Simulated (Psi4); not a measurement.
# CH6Si (methylsilane): TPSSh/def2-TZVP

What is the energy change on altering one bond length of CH6Si (methylsilane) at TPSSh/def2-TZVP? 

The results are computed with Psi4 1.11.

2 further runs of the same task are left out: 2 that didn't finish.

**The experiment to reproduce.**

NIST CCCBDB quotes, for the gas: dipole moment 0.74 D.

The results are compared with them further down.

### 1 The molecule

CH6Si: 8 atoms, total charge 0, spin state singlet. SMILES: `C[SiH3]`. The coordinates come from a PBE0-D4/def2-TZVP relaxation.

Bond lengths: C1–Si2 1.871 Å, C1–H3 1.092 Å, C1–H4 1.092 Å, C1–H5 1.092 Å, Si2–H6 1.488 Å, Si2–H7 1.488 Å, Si2–H8 1.488 Å. Some angles: C1–Si2–H6 110.7°, C1–Si2–H7 110.7°, C1–Si2–H8 110.7°, Si2–C1–H3 110.8°, Si2–C1–H4 110.8°, Si2–C1–H5 110.8°, H6–Si2–H7 108.2°, H6–Si2–H8 108.2°, H7–Si2–H8 108.2°, H3–C1–H4 108.1°.

### 2 Energy and forces at TPSSh/def2-TZVP

File ch6si.py:

```python
import psi4

psi4.set_memory(2200000000)
psi4.set_num_threads(1)
psi4.set_output_file('output.dat', False)

molecule = psi4.geometry("""
0 1
C     -0.181500     0.239740    -0.940300
Si     0.162420    -0.214550     0.841500
H     -1.240470     0.112510    -1.175580
H      0.395470    -0.391420    -1.619800
H      0.086600     1.280720    -1.133860
H     -0.624960     0.646220     1.765390
H      1.605560    -0.040010     1.159870
H     -0.203110    -1.633210     1.102780
symmetry c1
""")

options = {'reference': 'rks', 'puream': True, 'e_convergence': 1e-09, 'd_convergence': 1e-08, 'scf_type': 'pk', 'dft_radial_points': 99, 'dft_spherical_points': 590}
psi4.set_options(options)

E, wfn = psi4.gradient("tpssh/def2-TZVP", return_wfn=True)
psi4.oeprop(wfn, "MULLIKEN_CHARGES", "MAYER_INDICES", "WIBERG_LOWDIN_INDICES", title="TPSSH")
print('gradient / Eh bohr^-1')
print(E.np.round(6))
print(f'energy = {wfn.energy():.10f} Eh')
```

Run with:

```
python ch6si.py
```

output.dat:

```text
[...]
  Running in c1 symmetry.
[...]
  Nuclear repulsion =   62.848655984179004
[...]
  Multiplicity = 1
[...]
  Nalpha       = 13
  Nbeta        = 13
[...]
    Number of basis functions: 104
[...]
   @RKS iter   1:  -330.97010230566741   -2.62911e-01   7.55994e-03 ADIIS/DIIS
[...]
   @RKS iter  10:  -331.26022358402327   -8.18545e-12   3.38105e-09 DIIS
[...]
  @RKS Final Energy:  -331.26022358402327
   => Energetics <=
    Nuclear Repulsion Energy =             62.8486559841790040
    One-Electron Energy =                -580.8351624745369008
    Two-Electron Energy =                 212.5874131961842579
    DFT Exchange-Correlation Energy =     -25.8611302898496511
    Empirical Dispersion Energy =           0.0000000000000000
    VV10 Nonlocal Energy =                  0.0000000000000000
    Total Energy =                       -331.2602235840233220
[...]
 Multipole Moments:
 ------------------------------------------------------------------------------------
     Multipole            Electronic (a.u.)      Nuclear  (a.u.)        Total (a.u.)
 ------------------------------------------------------------------------------------
 L = 1.  Multiply by 2.5417464519 to convert [e a0] to [Debye]
 Dipole X            :          0.2122825           -0.2712066           -0.0589241
 Dipole Y            :         -0.2804645            0.3582950            0.0778305
 Dipole Z            :          1.1000374           -1.4052898           -0.3052524
 Magnitude           :                                                    0.3204819
[...]
  -Total Gradient:
     Atom            X                  Y                   Z
    ------   -----------------  -----------------  -----------------
       1        0.000165046355    -0.000227003003     0.000879481817
       2       -0.000776389706     0.001026016380    -0.004019105928
       3        0.000508382459    -0.000045616171     0.000483550100
       4       -0.000159473192     0.000156708352     0.000663420383
       5       -0.000033175286    -0.000519966056     0.000465739978
       6       -0.000791834060     0.000865104350     0.000934409534
       7        0.001454667280     0.000175430427     0.000325059472
       8       -0.000367128670    -0.001430533582     0.000267083752
[...]
  Mulliken Charges: (a.u.)
   Center  Symbol    Alpha    Beta     Spin     Total
       1     C     3.24175  3.24175  0.00000 -0.48351
       2    SI     6.90417  6.90417  0.00000  0.19166
       3     H     0.43269  0.43269  0.00000  0.13461
       4     H     0.43269  0.43269  0.00000  0.13461
       5     H     0.43269  0.43269  0.00000  0.13461
       6     H     0.51866  0.51866  0.00000 -0.03733
       7     H     0.51866  0.51866  0.00000 -0.03733
       8     H     0.51866  0.51866  0.00000 -0.03733
   Total alpha = 13.00000, Total beta = 13.00000, Total charge = -0.00000
[...]
```

On the terminal:

```text
gradient / Eh bohr^-1
[[ 1.650e-04 -2.270e-04  8.790e-04]
 [-7.760e-04  1.026e-03 -4.019e-03]
 [ 5.080e-04 -4.600e-05  4.840e-04]
 [-1.590e-04  1.570e-04  6.630e-04]
 [-3.300e-05 -5.200e-04  4.660e-04]
 [-7.920e-04  8.650e-04  9.340e-04]
 [ 1.455e-03  1.750e-04  3.250e-04]
 [-3.670e-04 -1.431e-03  2.670e-04]]
energy = -331.2602235840 Eh
```

Run time: 90 s. Hardware: 1 thread of Intel Xeon Platinum 8259CL at 2.50GHz (Skylake/Cascade Lake), shared host; peak memory 1.1 GiB.

### 3 The distorted shape, same level

File calc.in:

```
memory 2200 mb

molecule m {
  C
  Si 1 3.3672
  H 1 1.092228 2 110.80189
  H 1 1.092235 3 108.10966 2 121.59509
  H 1 1.092237 3 108.10933 4 116.80952
  H 2 1.488108 1 110.7078 3 -59.98094
  H 2 1.488112 6 108.20723 1 121.48456
  H 2 1.488111 6 108.20759 7 117.03026
  symmetry c1
  no_reorient
  no_com
}

set {
  basis                def2-TZVP
  reference            rks
  puream               true
  e_convergence        1e-09
  d_convergence        1e-08
  scf_type             pk
  dft_radial_points    99
  dft_spherical_points 590
}

result = gradient("tpssh")
```

Run with:

```
psi4 -n 1 calc.in calc.out
```

calc.out:

```text
[...]
  Running in c1 symmetry.
[...]
  Nuclear repulsion =   47.463555806133925
[...]
  Multiplicity = 1
[...]
  Nalpha       = 13
  Nbeta        = 13
[...]
    Number of basis functions: 104
[...]
   @RKS iter   1:  -330.60642500796280   -3.23541e-01   8.68115e-03 ADIIS/DIIS
[...]
   @RKS iter  13:  -331.11765604756283   -9.77707e-12   1.81575e-09 DIIS
[...]
    Orbital Energies [Eh]
    ---------------------
    Doubly Occupied:
       1A    -66.014299     2A    -10.133858     3A     -5.242567
       4A     -3.591723     5A     -3.588159     6A     -3.588159
       7A     -0.654108     8A     -0.522217     9A     -0.377850
      10A     -0.377849    11A     -0.349282    12A     -0.349281
      13A     -0.221890
[...]
  @RKS Final Energy:  -331.11765604756283
   => Energetics <=
    Nuclear Repulsion Energy =             47.4635558061339253
    One-Electron Energy =                -549.6015630670402743
    Two-Electron Energy =                 196.7074183143618598
    DFT Exchange-Correlation Energy =     -25.6870671010183180
    Empirical Dispersion Energy =           0.0000000000000000
    VV10 Nonlocal Energy =                  0.0000000000000000
    Total Energy =                       -331.1176560475628321
[...]
 Multipole Moments:
 ------------------------------------------------------------------------------------
     Multipole            Electronic (a.u.)      Nuclear  (a.u.)        Total (a.u.)
 ------------------------------------------------------------------------------------
 L = 1.  Multiply by 2.5417464519 to convert [e a0] to [Debye]
 Dipole X            :          0.0000051           -0.0000064           -0.0000013
 Dipole Y            :          0.0000368           -0.0000389           -0.0000021
 Dipole Z            :          3.0089201           -2.9257999            0.0831202
 Magnitude           :                                                    0.0831202
[...]
  -Total Gradient:
     Atom            X                  Y                   Z
    ------   -----------------  -----------------  -----------------
       1       -0.000001117731     0.000005700071     0.008480933866
       2        0.000000679104     0.000000925720     0.021207345989
       3        0.000000278893    -0.004336153227    -0.015472472137
       4        0.003751181628     0.002165316465    -0.015473594847
       5       -0.003750312878     0.002165064016    -0.015474044645
       6        0.000581977664     0.000335955958     0.005577037389
       7        0.000000377407    -0.000673424354     0.005577425066
       8       -0.000583176615     0.000336421150     0.005577240889
[...]
```

Wall time 85 s (1 thread of Intel Xeon Platinum 8259CL at 2.50GHz (Skylake/Cascade Lake), shared host); peak memory 1.1 GiB.

### 4 Summary of results

Level: TPSSh/def2-TZVP.

| quantity | value |
| --- | --- |
| first shape: total energy | -331.26022 Eh |
| first shape: dipole moment | 0.81 D |
| first shape: HOMO energy | -8.54 eV |
| first shape: LUMO energy | 0.44 eV |
| first shape: HOMO–LUMO gap | 8.98 eV |
| first shape: largest force on an atom | 0.217 eV/Å |
| distorted shape: total energy | -331.11766 Eh |
| distorted shape: dipole moment | 0.21 D |
| distorted shape: HOMO energy | -6.04 eV |
| distorted shape: LUMO energy | -3.38 eV |
| distorted shape: HOMO–LUMO gap | 2.66 eV |
| distorted shape: largest force on an atom | 1.091 eV/Å |
| energy change with the C1–Si2 bond stretched from 1.871 to 3.367 Å | 3.879 eV |

What this shows: One bond (distorted shape) is far stretched, which a spin-restricted single reference describes badly; a broken-symmetry solution may lie lower. With the C1–Si2 bond stretched from 1.871 to 3.367 Å the energy rises by 3.88 eV (374 kJ/mol). The first shape isn't relaxed at this level, so the change isn't measured from a minimum. A restricted reference can't describe the breaking bond well at this length. Mulliken charges (first shape) run from -0.48 on C1 to +0.19 on Si2. The measured dipole moment is 0.74 D (NIST CCCBDB); the computed value is 0.07 D (10 %) too high.
